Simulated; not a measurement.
# H₂ClO (doublet): r2SCAN, PBE0, B3LYP over a scan of the distance Cl1–H2 along a hydrogen transfer, cc-pVDZ, part 2 of 3

Gaussian basis; cc-pVDZ, all electrons in the functionals. The steps go on from the part before.

## 13. PBE0, 1.365 Å

Contents of in.yaml:

```yaml
crystal:
  periodic: [false, false, false]
  atoms:
    - {symbol: Cl, position_ang: [-1.841215, 0.234988, 0.000000]}
    - {symbol: H, position_ang: [-0.476215, 0.234988, 0.000000]}
    - {symbol: O, position_ang: [1.032785, 0.234988, 0.000000]}
    - {symbol: H, position_ang: [1.284644, -0.704963, 0.000000]}
basis:
  gaussian: {orbitals: cc-pVDZ}
magnetization: {spin_polarized: true, initial_magnetization: 1}
hamiltonian: {xc: {name: PBE0}}
output: {orbitals: {seedname: orbitals}}
```

Command:

```bash
$ dft run in.yaml --threads 1 --pin off --events-out ev --progress --plain --max-ram 2393MiB
```

What it wrote (excerpt; [...] marks lines left out):

```text
Functional definition: PBE0
  name "PBE0"
  cite "Adamo & Barone, J. Chem. Phys. 110, 6158 (1999) doi:10.1063/1.478522"
  cite "Perdew, Burke & Ernzerhof, Phys. Rev. Lett. 77, 3865 (1996) doi:10.1103/PhysRevLett.77.3865"
  parent pbe
[...]
410 factors; integrals over basis functions are off by at most 1.5e-3 eV
[...]
mean field -14593.83638884 eV, -536.3135952324 hartree, gradient 6.7e-6 eV, S^2 0.752530; 3 other end points of the search recorded, 0 dependent functions left out
reference -14593.83640302 eV, -536.3135957534 hartree; 14, 13 occupied and 28, 29 virtual orbitals, 410 factors
Total energy: -14593.83640302 eV, -536.3135957534 hartree
```

It took 2.2 s on 1 thread of Arm Neoverse V2, shared host.

From the report: ⟨S²⟩ of the determinant 0.753 (pure doublet: 0.75).

From 1.279 Å: +0.008 eV.

## 14. PBE0, 1.452 Å

Contents of in.yaml:

```yaml
crystal:
  periodic: [false, false, false]
  atoms:
    - {symbol: Cl, position_ang: [-1.862965, 0.234988, 0.000000]}
    - {symbol: H, position_ang: [-0.410965, 0.234988, 0.000000]}
    - {symbol: O, position_ang: [1.011035, 0.234988, 0.000000]}
    - {symbol: H, position_ang: [1.262894, -0.704963, 0.000000]}
basis:
  gaussian: {orbitals: cc-pVDZ}
magnetization: {spin_polarized: true, initial_magnetization: 1}
hamiltonian: {xc: {name: PBE0}}
output: {orbitals: {seedname: orbitals}}
```

The command is unchanged.

What it wrote (excerpt; [...] marks lines left out):

```text
Functional definition: PBE0
  name "PBE0"
  cite "Adamo & Barone, J. Chem. Phys. 110, 6158 (1999) doi:10.1063/1.478522"
  cite "Perdew, Burke & Ernzerhof, Phys. Rev. Lett. 77, 3865 (1996) doi:10.1103/PhysRevLett.77.3865"
  parent pbe
[...]
410 factors; integrals over basis functions are off by at most 1.5e-3 eV
[...]
mean field -14593.71267640 eV, -536.3090488839 hartree, gradient 3.7e-6 eV, S^2 0.753296; 8 other end points of the search recorded, 0 dependent functions left out
reference -14593.71269056 eV, -536.3090494044 hartree; 14, 13 occupied and 28, 29 virtual orbitals, 410 factors
Total energy: -14593.71269056 eV, -536.3090494044 hartree
```

Run time: 4.5 s. Hardware: 1 thread of Arm Neoverse V2, shared host.

From the report: ⟨S²⟩ of the determinant 0.753 (pure doublet: 0.75).

From 1.279 Å: +0.132 eV.

## 15. PBE0, 1.538 Å

Contents of in.yaml:

```yaml
crystal:
  periodic: [false, false, false]
  atoms:
    - {symbol: Cl, position_ang: [-1.884465, 0.234988, 0.000000]}
    - {symbol: H, position_ang: [-0.346465, 0.234988, 0.000000]}
    - {symbol: O, position_ang: [0.989535, 0.234988, 0.000000]}
    - {symbol: H, position_ang: [1.241394, -0.704963, 0.000000]}
basis:
  gaussian: {orbitals: cc-pVDZ}
magnetization: {spin_polarized: true, initial_magnetization: 1}
hamiltonian: {xc: {name: PBE0}}
output: {forces: true, orbitals: {seedname: orbitals}}
```

Same command.

What it wrote (excerpt; [...] marks lines left out):

```text
Functional definition: PBE0
  name "PBE0"
  cite "Adamo & Barone, J. Chem. Phys. 110, 6158 (1999) doi:10.1063/1.478522"
  cite "Perdew, Burke & Ernzerhof, Phys. Rev. Lett. 77, 3865 (1996) doi:10.1103/PhysRevLett.77.3865"
  parent pbe
[...]
410 factors; integrals over basis functions are off by at most 1.5e-3 eV
[...]
mean field -14593.62003776 eV, -536.3056444768 hartree, gradient 5.2e-6 eV, S^2 0.758742; 8 other end points of the search recorded, 0 dependent functions left out
[...]
WARN: the results are in doubt because the forces break the atoms' symmetry
[...]
Total energy: -14593.62005204 eV, -536.3056450015 hartree
Atom 0 at    -1.884465     0.234988     0.000000 Å, force     1.613264    -0.118775    -0.230120 eV/Å
Atom 1 at    -0.346465     0.234988     0.000000 Å, force    -0.488283     0.212590     0.495032 eV/Å
Atom 2 at     0.989535     0.234988     0.000000 Å, force    -1.143197     0.201828    -0.264912 eV/Å
Atom 3 at     1.241394    -0.704963     0.000000 Å, force     0.018215    -0.295644    -0.000001 eV/Å
Dipole moment:     0.540404    -0.340659     0.026899 e Å
In doubt: the forces break the atoms' symmetry
```

Wall time 4.6 s (1 thread of Arm Neoverse V2, shared host).

From the report: ⟨S²⟩ of the determinant 0.759 (pure doublet: 0.75). Mind the lines of doubt at the end of the log.

From 1.279 Å: +0.225 eV.

## 16. PBE0, 1.625 Å

Contents of in.yaml:

```yaml
crystal:
  periodic: [false, false, false]
  atoms:
    - {symbol: Cl, position_ang: [-1.906215, 0.234988, 0.000000]}
    - {symbol: H, position_ang: [-0.281215, 0.234988, 0.000000]}
    - {symbol: O, position_ang: [0.967785, 0.234988, 0.000000]}
    - {symbol: H, position_ang: [1.219644, -0.704963, 0.000000]}
basis:
  gaussian: {orbitals: cc-pVDZ}
magnetization: {spin_polarized: true, initial_magnetization: 1}
hamiltonian: {xc: {name: PBE0}}
output: {orbitals: {seedname: orbitals}}
```

The command is unchanged.

What it wrote (excerpt; [...] marks lines left out):

```text
Functional definition: PBE0
  name "PBE0"
  cite "Adamo & Barone, J. Chem. Phys. 110, 6158 (1999) doi:10.1063/1.478522"
  cite "Perdew, Burke & Ernzerhof, Phys. Rev. Lett. 77, 3865 (1996) doi:10.1103/PhysRevLett.77.3865"
  parent pbe
[...]
413 factors; integrals over basis functions are off by at most 1.7e-3 eV
[...]
mean field -14593.64769940 eV, -536.3066610231 hartree, gradient 9.8e-6 eV, S^2 0.763720; 8 other end points of the search recorded, 0 dependent functions left out
reference -14593.64771381 eV, -536.3066615526 hartree; 14, 13 occupied and 28, 29 virtual orbitals, 413 factors
Total energy: -14593.64771381 eV, -536.3066615526 hartree
```

Run time: 4.8 s. Hardware: 1 thread of Arm Neoverse V2, shared host.

From the report: ⟨S²⟩ of the determinant 0.764 (pure doublet: 0.75).

From 1.279 Å: +0.197 eV.

## 17. PBE0, 1.711 Å

Contents of in.yaml:

```yaml
crystal:
  periodic: [false, false, false]
  atoms:
    - {symbol: Cl, position_ang: [-1.927715, 0.234988, 0.000000]}
    - {symbol: H, position_ang: [-0.216715, 0.234988, 0.000000]}
    - {symbol: O, position_ang: [0.946285, 0.234988, 0.000000]}
    - {symbol: H, position_ang: [1.198144, -0.704963, 0.000000]}
basis:
  gaussian: {orbitals: cc-pVDZ}
magnetization: {spin_polarized: true, initial_magnetization: 1}
hamiltonian: {xc: {name: PBE0}}
output: {orbitals: {seedname: orbitals}}
```

The command is unchanged.

What it wrote (excerpt; [...] marks lines left out):

```text
Functional definition: PBE0
  name "PBE0"
  cite "Adamo & Barone, J. Chem. Phys. 110, 6158 (1999) doi:10.1063/1.478522"
  cite "Perdew, Burke & Ernzerhof, Phys. Rev. Lett. 77, 3865 (1996) doi:10.1103/PhysRevLett.77.3865"
  parent pbe
[...]
414 factors; integrals over basis functions are off by at most 1.4e-3 eV
[...]
mean field -14593.80497658 eV, -536.3124408529 hartree, gradient 4.5e-6 eV, S^2 0.761636; 6 other end points of the search recorded, 0 dependent functions left out
reference -14593.80499112 eV, -536.3124413875 hartree; 14, 13 occupied and 28, 29 virtual orbitals, 414 factors
Total energy: -14593.80499112 eV, -536.3124413875 hartree
```

Run time: 6.5 s. Hardware: 1 thread of Arm Neoverse V2, shared host.

From the report: ⟨S²⟩ of the determinant 0.762 (pure doublet: 0.75).

From 1.279 Å: +0.040 eV.

## 18. PBE0, 1.798 Å

Contents of in.yaml:

```yaml
crystal:
  periodic: [false, false, false]
  atoms:
    - {symbol: Cl, position_ang: [-1.949465, 0.234988, 0.000000]}
    - {symbol: H, position_ang: [-0.151465, 0.234988, 0.000000]}
    - {symbol: O, position_ang: [0.924535, 0.234988, 0.000000]}
    - {symbol: H, position_ang: [1.176394, -0.704963, 0.000000]}
basis:
  gaussian: {orbitals: cc-pVDZ}
magnetization: {spin_polarized: true, initial_magnetization: 1}
hamiltonian: {xc: {name: PBE0}}
output: {orbitals: {seedname: orbitals}}
```

Same command.

What it wrote (excerpt; [...] marks lines left out):

```text
Functional definition: PBE0
  name "PBE0"
  cite "Adamo & Barone, J. Chem. Phys. 110, 6158 (1999) doi:10.1063/1.478522"
  cite "Perdew, Burke & Ernzerhof, Phys. Rev. Lett. 77, 3865 (1996) doi:10.1103/PhysRevLett.77.3865"
  parent pbe
[...]
411 factors; integrals over basis functions are off by at most 1.8e-3 eV
[...]
mean field -14594.02145031 eV, -536.3203961160 hartree, gradient 1.3e-6 eV, S^2 0.756882; 8 other end points of the search recorded, 0 dependent functions left out
reference -14594.02146498 eV, -536.3203966549 hartree; 14, 13 occupied and 28, 29 virtual orbitals, 411 factors
Total energy: -14594.02146498 eV, -536.3203966549 hartree
```

Wall time 5.5 s (1 thread of Arm Neoverse V2, shared host).

From the report: ⟨S²⟩ of the determinant 0.757 (pure doublet: 0.75).

From 1.279 Å: -0.177 eV.

## 19. PBE0, 1.884 Å

Contents of in.yaml:

```yaml
crystal:
  periodic: [false, false, false]
  atoms:
    - {symbol: Cl, position_ang: [-1.970965, 0.234988, 0.000000]}
    - {symbol: H, position_ang: [-0.086965, 0.234988, 0.000000]}
    - {symbol: O, position_ang: [0.903035, 0.234988, 0.000000]}
    - {symbol: H, position_ang: [1.154894, -0.704963, 0.000000]}
basis:
  gaussian: {orbitals: cc-pVDZ}
magnetization: {spin_polarized: true, initial_magnetization: 1}
hamiltonian: {xc: {name: PBE0}}
output: {forces: true, orbitals: {seedname: orbitals}}
```

Launched as before.

What it wrote:

```text
Functional definition: PBE0
  name "PBE0"
  cite "Adamo & Barone, J. Chem. Phys. 110, 6158 (1999) doi:10.1063/1.478522"
  cite "Perdew, Burke & Ernzerhof, Phys. Rev. Lett. 77, 3865 (1996) doi:10.1103/PhysRevLett.77.3865"
  parent pbe
  parameter a = 0.25
  parameter kappa = 0.804
  parameter beta = 0.06672455060314922
  exchange = (1 - a)*pbe_x(kappa = kappa, mu = beta*pi^2/3) + a*exact_x
  correlation = pbe_c(beta = beta)
410 factors; integrals over basis functions are off by at most 1.5e-3 eV
mean field evaluation 1: about -14590.2102 eV, gradient 3.3e1 eV
mean field evaluation 2: about -14573.7758 eV, gradient 6.6e1 eV
mean field evaluation 4: about -14594.0963 eV, gradient 1.9e0 eV
mean field evaluation 8: about -14594.1834 eV, gradient 9.4e-1 eV
mean field evaluation 16: about -14594.1877 eV, gradient 1.4e-4 eV
mean field evaluation 32: about -14594.1222 eV, gradient 2.7e0 eV
mean field -14594.18772682 eV, -536.3265066649 hartree, gradient 9.9e-7 eV, S^2 0.752391; 2 other end points of the search recorded, 0 dependent functions left out
the calculation of the forces begins
reference -14594.18774172 eV, -536.3265072123 hartree; 14, 13 occupied and 28, 29 virtual orbitals, 410 factors
Total energy: -14594.18774172 eV, -536.3265072123 hartree
Atom 0 at    -1.970965     0.234988     0.000000 Å, force    -0.598325    -0.013072     0.000000 eV/Å
Atom 1 at    -0.086965     0.234988     0.000000 Å, force     0.848813    -0.086489    -0.000000 eV/Å
Atom 2 at     0.903035     0.234988     0.000000 Å, force    -0.043539    -0.183643     0.000000 eV/Å
Atom 3 at     1.154894    -0.704963     0.000000 Å, force    -0.206948     0.283204    -0.000000 eV/Å
Dipole moment:     0.005944    -0.326925     0.000000 e Å
```

It took 2.6 s on 1 thread of Arm Neoverse V2, shared host.

From the report: ⟨S²⟩ of the determinant 0.752 (pure doublet: 0.75).

From 1.279 Å: -0.343 eV.

Orbitals, density, ELF and potential are computed afterwards from the orbital file.

Frontier orbitals at PBE0/cc-pVDZ (alpha spin), with the share of their density that lies nearest to each atom:

```csv
orbital,energy (eV),lies on
HOMO-1,-9.59,Cl1 68 %; O3 24 %; H2 6 %
HOMO,-9.38,O3 87 %; H4 8 %
LUMO,1.97,H4 68 %; O3 20 %; H2 10 %
```

ELF in a plane through or near 4 of the atoms.

Ten even steps from '0' (0.00) to '9' (0.98):
```
0000000000000000000000000000
0000000000000000000000000000
0000000000000000000000000000
0000000000000000023332100000
0000000012200000245665420000
0000000177740001467887632000
0000001588972001588998853100
0000002689983001589889864200
0000001489985431594318975300
0000000278977772582836986300
0000000047746994484547975300
0000000047645884388669975200
0000000168987641178998853100
0000000158886310057887642000
0000000036764100035665420000
0000000013432000012332200000
0000000000110000000110000000
0000000000000000000000000000
0000000000000000000000000000
0000000000000000000000000000
```
The map spans 9.2 Å across and 6.1 Å up, centred on the molecule. Atoms in the plane (x, y in Å): Cl1 (2.0, 0.1), H2 (0.1, -0.2), O3 (-0.8, -0.4), H4 (-1.3, 0.5).

log10 of the density (e/Å³) in the same plane.

Values, 10 rows by 14 columns:
```
-4.0 -4.0 -4.0 -4.0 -4.0 -4.0 -4.0 -4.0 -4.0 -4.0 -4.0 -4.0 -4.0 -4.0
-4.0 -4.0 -4.0 -4.0 -4.0 -3.9 -4.0 -3.8 -3.2 -2.6 -2.6 -2.9 -3.7 -4.0
-4.0 -4.0 -4.0 -3.4 -2.6 -2.3 -2.7 -2.6 -1.9 -1.4 -1.4 -1.6 -2.5 -3.7
-4.0 -4.0 -4.0 -2.7 -1.5 -1.0 -1.4 -1.8 -1.2 -0.4 -0.3 -0.8 -1.8 -3.0
-4.0 -4.0 -3.7 -2.1 -0.6  0.2 -0.3 -0.7 -0.5  0.4  0.7 -0.1 -1.3 -2.6
-4.0 -4.0 -3.9 -2.1 -0.5  0.5  0.6  0.1 -0.4  0.3  1.0 -0.1 -1.3 -2.6
-4.0 -4.0 -4.0 -2.4 -0.8  0.3  0.3 -0.6 -1.0 -0.4 -0.3 -0.8 -1.8 -3.0
-4.0 -4.0 -4.0 -2.9 -1.5 -0.9 -0.9 -1.6 -1.8 -1.4 -1.3 -1.7 -2.4 -3.6
-4.0 -4.0 -4.0 -4.0 -2.7 -2.1 -2.1 -2.8 -2.8 -2.4 -2.3 -2.6 -3.4 -4.0
-4.0 -4.0 -4.0 -4.0 -4.0 -4.0 -4.0 -4.0 -4.0 -3.9 -3.5 -3.5 -3.9 -4.0
```
The map spans 9.2 Å across and 6.1 Å up, centred on the molecule. Atoms in the plane (x, y in Å): Cl1 (2.0, 0.1), H2 (0.1, -0.2), O3 (-0.8, -0.4), H4 (-1.3, 0.5).

On the surface of density 0.002 e/bohr³ the electrostatic potential runs from -1.46 V near O3 to 2.20 V near H4.

The spin density lies nearest to Cl1 80 %; O3 17 %.

## 20. B3LYP, 1.189 Å

Contents of in.yaml:

```yaml
crystal:
  periodic: [false, false, false]
  atoms:
    - {symbol: Cl, position_ang: [-1.797215, 0.234988, 0.000000]}
    - {symbol: H, position_ang: [-0.608215, 0.234988, 0.000000]}
    - {symbol: O, position_ang: [1.076785, 0.234988, 0.000000]}
    - {symbol: H, position_ang: [1.328644, -0.704963, 0.000000]}
basis:
  gaussian: {orbitals: cc-pVDZ}
magnetization: {spin_polarized: true, initial_magnetization: 1}
hamiltonian: {xc: {name: B3LYP}}
```

Same command.

What it wrote (excerpt; [...] marks lines left out):

```text
Functional definition: B3LYP
  name "B3LYP"
  cite "Stephens, Devlin, Chabalowski & Frisch, J. Phys. Chem. 98, 11623 (1994) doi:10.1021/j100096a001"
  cite "Becke, Phys. Rev. A 38, 3098 (1988) doi:10.1103/PhysRevA.38.3098"
  cite "Lee, Yang & Parr, Phys. Rev. B 37, 785 (1988) doi:10.1103/PhysRevB.37.785"
  cite "Vosko, Wilk & Nusair, Can. J. Phys. 58, 1200 (1980) doi:10.1139/p80-159"
[...]
411 factors; integrals over basis functions are off by at most 1.5e-3 eV
[...]
mean field -14600.31239960 eV, -536.5515842382 hartree, gradient 6.0e-6 eV, S^2 0.752106; 1 other end points of the search recorded, 0 dependent functions left out
reference -14600.31255160 eV, -536.5515898239 hartree; 14, 13 occupied and 28, 29 virtual orbitals, 411 factors
Total energy: -14600.31255160 eV, -536.5515898239 hartree
```

Run time: 1.9 s. Hardware: 1 thread of Arm Neoverse V2, shared host.

From the report: ⟨S²⟩ of the determinant 0.752 (pure doublet: 0.75).

## 21. B3LYP, 1.279 Å

Contents of in.yaml:

```yaml
crystal:
  periodic: [false, false, false]
  atoms:
    - {symbol: Cl, position_ang: [-1.819665, 0.234988, 0.000000]}
    - {symbol: H, position_ang: [-0.540865, 0.234988, 0.000000]}
    - {symbol: O, position_ang: [1.054335, 0.234988, 0.000000]}
    - {symbol: H, position_ang: [1.306194, -0.704963, 0.000000]}
basis:
  gaussian: {orbitals: cc-pVDZ}
magnetization: {spin_polarized: true, initial_magnetization: 1}
hamiltonian: {xc: {name: B3LYP}}
```

The command is unchanged.

What it wrote (excerpt; [...] marks lines left out):

```text
Functional definition: B3LYP
  name "B3LYP"
  cite "Stephens, Devlin, Chabalowski & Frisch, J. Phys. Chem. 98, 11623 (1994) doi:10.1021/j100096a001"
  cite "Becke, Phys. Rev. A 38, 3098 (1988) doi:10.1103/PhysRevA.38.3098"
  cite "Lee, Yang & Parr, Phys. Rev. B 37, 785 (1988) doi:10.1103/PhysRevB.37.785"
  cite "Vosko, Wilk & Nusair, Can. J. Phys. 58, 1200 (1980) doi:10.1139/p80-159"
[...]
412 factors; integrals over basis functions are off by at most 1.5e-3 eV
[...]
mean field -14600.56243483 eV, -536.5607728633 hartree, gradient 8.6e-6 eV, S^2 0.752216; 1 other end points of the search recorded, 0 dependent functions left out
reference -14600.56258560 eV, -536.5607784041 hartree; 14, 13 occupied and 28, 29 virtual orbitals, 412 factors
Total energy: -14600.56258560 eV, -536.5607784041 hartree
```

Wall time 2 s (1 thread of Arm Neoverse V2, shared host).

From the report: ⟨S²⟩ of the determinant 0.752 (pure doublet: 0.75).

## 22. B3LYP, 1.365 Å

Contents of in.yaml:

```yaml
crystal:
  periodic: [false, false, false]
  atoms:
    - {symbol: Cl, position_ang: [-1.841215, 0.234988, 0.000000]}
    - {symbol: H, position_ang: [-0.476215, 0.234988, 0.000000]}
    - {symbol: O, position_ang: [1.032785, 0.234988, 0.000000]}
    - {symbol: H, position_ang: [1.284644, -0.704963, 0.000000]}
basis:
  gaussian: {orbitals: cc-pVDZ}
magnetization: {spin_polarized: true, initial_magnetization: 1}
hamiltonian: {xc: {name: B3LYP}}
```

The command is unchanged.

What it wrote (excerpt; [...] marks lines left out):

```text
Functional definition: B3LYP
  name "B3LYP"
  cite "Stephens, Devlin, Chabalowski & Frisch, J. Phys. Chem. 98, 11623 (1994) doi:10.1021/j100096a001"
  cite "Becke, Phys. Rev. A 38, 3098 (1988) doi:10.1103/PhysRevA.38.3098"
  cite "Lee, Yang & Parr, Phys. Rev. B 37, 785 (1988) doi:10.1103/PhysRevB.37.785"
  cite "Vosko, Wilk & Nusair, Can. J. Phys. 58, 1200 (1980) doi:10.1139/p80-159"
[...]
410 factors; integrals over basis functions are off by at most 1.5e-3 eV
[...]
mean field -14600.56894454 eV, -536.5610120907 hartree, gradient 9.4e-6 eV, S^2 0.752387; 6 other end points of the search recorded, 0 dependent functions left out
reference -14600.56909419 eV, -536.5610175905 hartree; 14, 13 occupied and 28, 29 virtual orbitals, 410 factors
Total energy: -14600.56909419 eV, -536.5610175905 hartree
```

Wall time 4.7 s (1 thread of Arm Neoverse V2, shared host).

From the report: ⟨S²⟩ of the determinant 0.752 (pure doublet: 0.75).

From 1.279 Å: -0.007 eV.

## 23. B3LYP, 1.452 Å

Contents of in.yaml:

```yaml
crystal:
  periodic: [false, false, false]
  atoms:
    - {symbol: Cl, position_ang: [-1.862965, 0.234988, 0.000000]}
    - {symbol: H, position_ang: [-0.410965, 0.234988, 0.000000]}
    - {symbol: O, position_ang: [1.011035, 0.234988, 0.000000]}
    - {symbol: H, position_ang: [1.262894, -0.704963, 0.000000]}
basis:
  gaussian: {orbitals: cc-pVDZ}
magnetization: {spin_polarized: true, initial_magnetization: 1}
hamiltonian: {xc: {name: B3LYP}}
```

Same command.

What it wrote (excerpt; [...] marks lines left out):

```text
Functional definition: B3LYP
  name "B3LYP"
  cite "Stephens, Devlin, Chabalowski & Frisch, J. Phys. Chem. 98, 11623 (1994) doi:10.1021/j100096a001"
  cite "Becke, Phys. Rev. A 38, 3098 (1988) doi:10.1103/PhysRevA.38.3098"
  cite "Lee, Yang & Parr, Phys. Rev. B 37, 785 (1988) doi:10.1103/PhysRevB.37.785"
  cite "Vosko, Wilk & Nusair, Can. J. Phys. 58, 1200 (1980) doi:10.1139/p80-159"
[...]
410 factors; integrals over basis functions are off by at most 1.5e-3 eV
[...]
mean field -14600.48858538 eV, -536.5580589462 hartree, gradient 3.4e-6 eV, S^2 0.754034; 11 other end points of the search recorded, 0 dependent functions left out
reference -14600.48873529 eV, -536.5580644551 hartree; 14, 13 occupied and 28, 29 virtual orbitals, 410 factors
Total energy: -14600.48873529 eV, -536.5580644551 hartree
```

Wall time 6 s (1 thread of Arm Neoverse V2, shared host).

From the report: ⟨S²⟩ of the determinant 0.754 (pure doublet: 0.75).

From 1.279 Å: +0.074 eV.

## 24. B3LYP, 1.538 Å

Contents of in.yaml:

```yaml
crystal:
  periodic: [false, false, false]
  atoms:
    - {symbol: Cl, position_ang: [-1.884465, 0.234988, 0.000000]}
    - {symbol: H, position_ang: [-0.346465, 0.234988, 0.000000]}
    - {symbol: O, position_ang: [0.989535, 0.234988, 0.000000]}
    - {symbol: H, position_ang: [1.241394, -0.704963, 0.000000]}
basis:
  gaussian: {orbitals: cc-pVDZ}
magnetization: {spin_polarized: true, initial_magnetization: 1}
hamiltonian: {xc: {name: B3LYP}}
```

Same command.

What it wrote (excerpt; [...] marks lines left out):

```text
Functional definition: B3LYP
  name "B3LYP"
  cite "Stephens, Devlin, Chabalowski & Frisch, J. Phys. Chem. 98, 11623 (1994) doi:10.1021/j100096a001"
  cite "Becke, Phys. Rev. A 38, 3098 (1988) doi:10.1103/PhysRevA.38.3098"
  cite "Lee, Yang & Parr, Phys. Rev. B 37, 785 (1988) doi:10.1103/PhysRevB.37.785"
  cite "Vosko, Wilk & Nusair, Can. J. Phys. 58, 1200 (1980) doi:10.1139/p80-159"
[...]
410 factors; integrals over basis functions are off by at most 1.5e-3 eV
[...]
mean field -14600.44130810 eV, -536.5563215381 hartree, gradient 5.9e-6 eV, S^2 0.757817; 10 other end points of the search recorded, 0 dependent functions left out
reference -14600.44145886 eV, -536.5563270783 hartree; 14, 13 occupied and 28, 29 virtual orbitals, 410 factors
Total energy: -14600.44145886 eV, -536.5563270783 hartree
```

Run time: 6 s. Hardware: 1 thread of Arm Neoverse V2, shared host.

From the report: ⟨S²⟩ of the determinant 0.758 (pure doublet: 0.75).

From 1.279 Å: +0.121 eV.

[end of part 2 of 3]
